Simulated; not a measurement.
# BH₃+ (doublet): one geometry, many settings at distance B1–H3 = 1.646 Å

What do other methods and options give for BH₃+ (doublet) at this geometry, and how long do they take?

The runs use an electronic-structure code, Gaussian basis; the settings change from run to run.

20 further runs of the same task are left out: 1 for a mislabelled method, 1 for a known fault of the program, 15 that didn't finish, 3 set aside as unsound or not needed.

### 1 What is computed

The geometry derives from a PBE0/def2-TZVP stationary point (not a proven minimum). One bond is set to the value named and the two fragments are kept rigid.

4 atoms, charge 1, spin multiplicity 2.

Atoms are counted from 1 here; the program's logs count them from 0.

Bond lengths: B1–H2 1.276 Å, B1–H4 1.276 Å. Angles: H2–B1–H4 68.5°.

### 2 MP2 on ROHF/aug-cc-pVDZ

File in.yaml:

```yaml
crystal:
  periodic: [false, false, false]
  atoms:
    - {symbol: B, position_ang: [0.000000, 0.000000, 0.033768]}
    - {symbol: H, position_ang: [0.000000, 0.717784, -1.020978]}
    - {symbol: H, position_ang: [0.000000, 0.000000, 1.679768]}
    - {symbol: H, position_ang: [0.000000, -0.717784, -1.020978]}
basis:
  gaussian: {orbitals: aug-cc-pVDZ}
total_charge: 1
magnetization: {spin_polarized: false, initial_magnetization: 1}
correlation: {method: mp2, electrons: all}
accuracy: high
output: {forces: true}
```

Started as:

```
dft run in.yaml --threads 1 --pin off --events-out ev --progress --plain --max-ram 2393MiB
```

Log:

```text
Functional definition: HF
  name "HF"
  cite "Fock, Z. Phys. 61, 126 (1930) doi:10.1007/BF01340294"
  parent pbe
  exchange = exact_x
  correlation = 0
942 factors; integrals over basis functions are off by at most 3.3e-9 eV
mean field evaluation 1: about -704.6990 eV, gradient 8.8e0 eV
mean field evaluation 2: about -704.6988 eV, gradient 8.8e0 eV
mean field evaluation 4: about -705.1730 eV, gradient 3.5e-1 eV
mean field evaluation 8: about -705.1739 eV, gradient 5.2e-5 eV
mean field -705.17386454 eV, -25.9146615378 hartree, gradient 8.9e-8 eV, S^2 0.750000; 0 other end points of the search recorded, 0 dependent functions left out
mean field evaluation 16: about -705.3009 eV, gradient 3.5e-1 eV
reference -705.17386454 eV, -25.9146615378 hartree; 4, 3 occupied and 46, 47 virtual orbitals, 942 factors
second order -2.14273762 eV of doubles, -0.07452704 eV of singles
the calculation of the forces begins
Total energy: -707.39112920 eV, -25.9961445110 hartree
Atom 0 at     0.000000     0.000000     0.033768 Å, force    -0.000000     0.000000     4.954924 eV/Å
Atom 1 at     0.000000     0.717784    -1.020978 Å, force     0.000000     0.077064    -0.138691 eV/Å
Atom 2 at     0.000000     0.000000     1.679768 Å, force    -0.000000    -0.000000    -4.677542 eV/Å
Atom 3 at     0.000000    -0.717784    -1.020978 Å, force     0.000000    -0.077064    -0.138691 eV/Å
Dipole moment:    -0.000000     0.000000    -0.163996 e Å
```

It took 0.81 s on 1 thread of Arm Neoverse V2, shared host.

### 3 MP2 on ROHF/aug-cc-pVDZ

Changes to in.yaml since step 2:

```diff
@@ -8,3 +8,3 @@
 basis:
-  gaussian: {orbitals: aug-cc-pVDZ}
+  gaussian: {orbitals: aug-cc-pVDZ, point_charges: [{charge: 0.50, position_ang: [4.861, -0.557, -0.401]}]}
 total_charge: 1
@@ -12,3 +12,2 @@
 correlation: {method: mp2, electrons: all}
-accuracy: high
-output: {forces: true}
+scf: {lower_state_search: light}
```

Same command.

Log:

```text
Functional definition: HF
  name "HF"
  cite "Fock, Z. Phys. 61, 126 (1930) doi:10.1007/BF01340294"
  parent pbe
  exchange = exact_x
  correlation = 0
480 factors; integrals over basis functions are off by at most 1.5e-3 eV
mean field evaluation 1: about -703.2593 eV, gradient 8.8e0 eV
mean field evaluation 2: about -703.2590 eV, gradient 8.8e0 eV
mean field evaluation 4: about -703.7325 eV, gradient 3.6e-1 eV
mean field evaluation 8: about -703.7335 eV, gradient 4.0e-5 eV
mean field -703.73346424 eV, -25.8617278033 hartree, gradient 2.8e-6 eV, S^2 0.750000; 0 other end points of the search recorded, 0 dependent functions left out
mean field evaluation 16: about -703.8651 eV, gradient 2.6e-1 eV
reference -703.73346424 eV, -25.8617278033 hartree; 4, 3 occupied and 46, 47 virtual orbitals, 480 factors
second order -2.14269215 eV of doubles, -0.07457814 eV of singles
Total energy: -705.95073454 eV, -25.9432109837 hartree
```

Wall time 0.18 s (1 thread of Arm Neoverse V2, shared host).

### 4 BCCD on ROHF/aug-cc-pVDZ

File in.yaml:

```yaml
crystal:
  periodic: [false, false, false]
  atoms:
    - {symbol: B, position_ang: [0.000000, 0.000000, 0.033768]}
    - {symbol: H, position_ang: [0.000000, 0.717784, -1.020978]}
    - {symbol: H, position_ang: [0.000000, 0.000000, 1.679768]}
    - {symbol: H, position_ang: [0.000000, -0.717784, -1.020978]}
basis:
  gaussian: {orbitals: aug-cc-pVDZ}
total_charge: 1
magnetization: {spin_polarized: false, initial_magnetization: 1}
correlation: {method: bccd, electrons: outside_noble_gas}
accuracy: high
output: {forces: true}
```

Same command.

Log, shortened:

```text
Functional definition: HF
  name "HF"
  cite "Fock, Z. Phys. 61, 126 (1930) doi:10.1007/BF01340294"
  parent pbe
[...]
942 factors; integrals over basis functions are off by at most 3.3e-9 eV
[...]
mean field -705.17386454 eV, -25.9146615378 hartree, gradient 8.9e-8 eV, S^2 0.750000; 1 other end points of the search recorded, 0 dependent functions left out
determinant -705.17386454 eV, -25.9146615378 hartree, with singles and doubles -708.05183969 eV, -26.0204251738 hartree
determinant -702.85642508 eV, -25.8294972085 hartree, with singles and doubles -705.50473500 eV, -25.9268208031 hartree
1 core orbitals not correlated: weight in the atoms' cores, before any rotation towards them, 1.000 or more for the frozen orbitals, at most 0.000 for the correlated occupied ones
reference -705.17386454 eV, -25.9146615378 hartree; 3, 2 occupied and 46, 47 virtual orbitals, 942 factors
second order -2.09480675 eV of doubles, -0.07435099 eV of singles
cycle   1  -2.83424417 eV  change   -1.2e-1 eV  update   1.7e-2
[...]
cycle  20  -2.84065520 eV  change   1.0e-10 eV  update  5.5e-10
[...]
Total energy: -708.01451974 eV, -26.0190536909 hartree
Atom 0 at     0.000000     0.000000     0.033768 Å, force     0.000000     0.000000     4.776002 eV/Å
Atom 1 at     0.000000     0.717784    -1.020978 Å, force    -0.000000     0.147838    -0.216644 eV/Å
Atom 2 at     0.000000     0.000000     1.679768 Å, force    -0.000000    -0.000000    -4.342714 eV/Å
Atom 3 at     0.000000    -0.717784    -1.020978 Å, force    -0.000000    -0.147838    -0.216644 eV/Å
Dipole moment:    -0.000000    -0.000000    -0.171476 e Å
```

Wall time 7.5 s (1 thread of Arm Neoverse V2, shared host); peak memory 0.38 GiB.

From the report: correlation -2.8407 eV; largest double amplitude 0.08.

### 5 The runs in one table

Where basis and cores are those of an earlier FCI/aug-cc-pVDZ run (-708.0872 eV), and the state is the same kind, the miss against it is given.

| level | correlated | functions | energy (eV) | from FCI (meV) | time |
| --- | --- | --- | --- | --- | --- |
| MP2 on ROHF/aug-cc-pVDZ | all | 50 | -707.3911 |  | 0.81 s |
| MP2 on ROHF/aug-cc-pVDZ (beside a point charge) | all | 50 | -705.9507 |  | 0.18 s |
| BCCD on ROHF/aug-cc-pVDZ | outside noble gas | 50 | -708.0145 | 72.7 | 7.5 s |

### 6 What came out

| quantity | value |
| --- | --- |
| runs | 3 |
| quickest | MP2 on ROHF/aug-cc-pVDZ (beside a point charge), 0.18 s |
| slowest | BCCD on ROHF/aug-cc-pVDZ, 7.5 s |

**Reading.** Total energies in different bases, with other cores or another treatment of relativity can't be set against each other. BCCD on ROHF/aug-cc-pVDZ took 42 times as long as MP2 on ROHF/aug-cc-pVDZ (beside a point charge); the jobs differ in more than the method.
